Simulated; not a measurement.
**ZnCu2SnS4, first-principles data**

ZnCu2SnS4:
```xyz
8
Lattice="-2.7259 2.7259 5.4407 2.7259 -2.7259 5.4407 2.7259 2.7259 -5.4407" Properties=species:S:1:pos:R:3 pbc="T T T"
Cu     0.0000     0.0000     0.0000
Cu     0.0000     2.7259     2.7203
Zn     2.7259     0.0000     2.7203
Sn     0.0000     0.0000     5.4407
S      1.4075    -1.3886     6.8320
S      1.3373     1.3184    -1.3914
S      1.3184     4.1145     1.3914
S      1.3886     1.4075     4.0493
```

Space group I-4 (No. 82); conventional cell a = 5.4518 Å, b = 5.4518 Å, c = 10.8814 Å, α = 90.00°, β = 90.00°, γ = 90.00°.

Method: HSE06 (plane waves, PAW). Geometry: relaxed at this level of theory. Other levels are named where they apply.

Cell and energy:

- Volume per atom: 20.21 Å³
- Density: 4.51 g/cm³

Electronic structure:

- Band gap: 1.44 eV (direct)
- Valence-band maximum: at Γ
- Conduction-band minimum: at Γ
- Gap with spin–orbit coupling: 1.43 eV (at the special points and the edges found without it)

Mechanics:

- Bulk modulus (Birch–Murnaghan fit) = 70.4 GPa
- Pressure derivative B′ = 4.9

Charges:

Bader charges: Cu +0.49 to +0.50, Zn +0.97, Sn +1.59, S -0.89 e

Measured values beside these (the calculation is for a static lattice, so differences also hold thermal and zero-point effects unless the basis says static lattice):

| quantity | measured | HSE06 | basis and source |
|---|---|---|---|
| c (Å) | 10.871 | 10.881 | temperature not stated; as given in S. Poyyapakkam Ramkumar, Y. Gillet, A. Miglio et al., Physical review. B. (2016), arXiv:1610.05678 |

The cell was relaxed with HSE06 under the symmetry of its start. The run is not spin-polarised. The hybrid was solved on a coarse mesh, the path and, where they were found, the r²SCAN edge points; its band edges are the extreme levels among these. Scalar-relativistic: spin–orbit coupling is off unless named, which matters more the heavier the elements.

Potentials: the later of the program's two PAW sets.
